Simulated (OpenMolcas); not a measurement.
**HF/ANO-XS-VDZP (DKH2, Cholesky decomposition) run of CS (SMILES [C-]#[S+])**

We compute the energy of CS. 

The results are computed with OpenMolcas 26.06.

### Step 1. The molecule

CS has 2 atoms, charge 0, and is taken as a singlet. As SMILES, `[C-]#[S+]`. Geometry: the measured bond length.

Bond lengths: C1–S2 1.535 Å.

### Step 2. The energy at HF/ANO-XS-VDZP (DKH2, Cholesky decomposition)

File input.xyz:

```xyz
2

C      0.000000     0.000000     0.000000
S      0.000000     0.000000     1.534941
```

File job.input:

```
&GATEWAY
Coord = input.xyz
Basis = ANO-XS-VDZP
Group = NoSym
&SEWARD
High
Relativistic = R02E00
&SCF
PrOrbitals = 1 1
```

On the command line:

```bash
$ export MOLCAS_MEM=1860
$ pymolcas job.input > job.log
```

**Question.** What will come out? Wanted: total energy; dipole moment; HOMO energy; LUMO energy; HOMO–LUMO gap.

**Answer.** As computed:

Level: HF/ANO-XS-VDZP (DKH2, Cholesky decomposition).

| quantity | value |
| --- | --- |
| total energy | -436.40171 Eh |
| dipole moment | 1.47 D |
| HOMO energy | -12.52 eV |
| LUMO energy | 1.97 eV |
| HOMO–LUMO gap | 14.48 eV |

Experiment gives 1.98 D for the dipole moment (NIST CCCBDB), so the computed value is 0.51 D (26 %) too low.

**Sources of the measured values.**

NIST CCCBDB quotes, for the gas: dipole moment 1.98 D.

Time and hardware: the OpenMolcas run behind this (2 atoms in its input) took 1.5 s (wall time) on one thread of Arm Neoverse V2. The host was shared, so the time is rough.
